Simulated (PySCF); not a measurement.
## Isomerisation enthalpies of C8H11N

**What was measured.**

From CRC Handbook of Chemistry and Physics, for the gas at 298.15 K: enthalpy of formation of `CCNc1ccccc1` 56.3 kJ/mol; enthalpy of formation of `CN(C)c1ccccc1` (N,N-dimethylaniline) 100.5 kJ/mol.

The results are set against them at the end.

Differences of these values give the isomerisation enthalpies. Geometries: GFN2-xTB; runs in PySCF, gas phase, with a dispersion term only where the level names one. Total electronic energies (Eh):

```csv
SMILES,PBE0/pcSseg-1
CCNc1ccccc1,-365.74067
CN(C)c1ccccc1,-365.72779
```

Geometry of `CCNc1ccccc1` (Å):
```
atom  x, y, z in Å
C1     3.3195   -0.2830   -0.2363
C2     1.9844    0.1863    0.3225
N3     0.8999   -0.4629   -0.3783
C4    -0.4235   -0.1608   -0.1517
C5    -0.8582    0.4914    1.0043
C6    -2.2055    0.7181    1.2137
C7    -3.1469    0.3112    0.2847
C8    -2.7249   -0.3337   -0.8672
C9    -1.3835   -0.5661   -1.0851
H10    4.1370    0.1722    0.3162
H11    3.4027   -1.3641   -0.1554
H12    3.4151   -0.0033   -1.2838
H13    1.9213   -0.0783    1.3836
H14    1.9128    1.2832    0.2409
H15    1.1130   -0.7174   -1.3315
H16   -0.1436    0.8211    1.7422
H17   -2.5214    1.2231    2.1156
H18   -4.1969    0.4953    0.4534
H19   -3.4478   -0.6533   -1.6042
H20   -1.0584   -1.0685   -1.9864
```

Geometry of `CN(C)c1ccccc1` (Å):
```
atom  x, y, z in Å
C1    -2.0614    0.9494   -0.7165
N2    -1.3274   -0.0176    0.0644
C3    -1.9782   -1.2825    0.3108
C4     0.0520    0.0460    0.0931
C5     0.7411    1.1743   -0.3721
C6     2.1174    1.2524   -0.2946
C7     2.8605    0.2143    0.2389
C8     2.1955   -0.9091    0.6974
C9     0.8194   -0.9984    0.6267
H10   -3.1273    0.7555   -0.6183
H11   -1.7995    0.9138   -1.7816
H12   -1.8730    1.9574   -0.3440
H13   -3.0559   -1.1514    0.2387
H14   -1.7529   -1.6320    1.3199
H15   -1.6744   -2.0565   -0.4057
H16    0.2061    2.0064   -0.7999
H17    2.6144    2.1391   -0.6624
H18    3.9365    0.2786    0.2928
H19    2.7549   -1.7344    1.1147
H20    0.3473   -1.8946    0.9945
```

Zero-point and thermal terms are left out, so the computed numbers are electronic energies.

**Comparison with experiment**

Relative to `CCNc1ccccc1`, the lowest by measurement, in kJ/mol (measured: enthalpies at 298.15 K; computed: electronic energies):

| SMILES | measured | PBE0/pcSseg-1 |
| --- | --- | --- |
| CCNc1ccccc1 | 0.0 | 0.0 |
| CN(C)c1ccccc1 | 44.2 | 33.8 |

Measured values: 56.3 kJ/mol (298.15 K; CRC Handbook of Chemistry and Physics) for the first row; the others come from the same table. Unsigned miss: PBE0/pcSseg-1 10.4 kJ/mol. One conformer stands for `CCNc1ccccc1`, not necessarily the lowest, while the measurement averages over conformers. Where a level misses, the cause wasn't examined.

Of two timed runs behind this (PBE0/pcSseg-1 NMR shielding; inputs of 20 atoms), the shorter took 37 s of wall time and the longer 60 s, on one thread (processor not recorded).
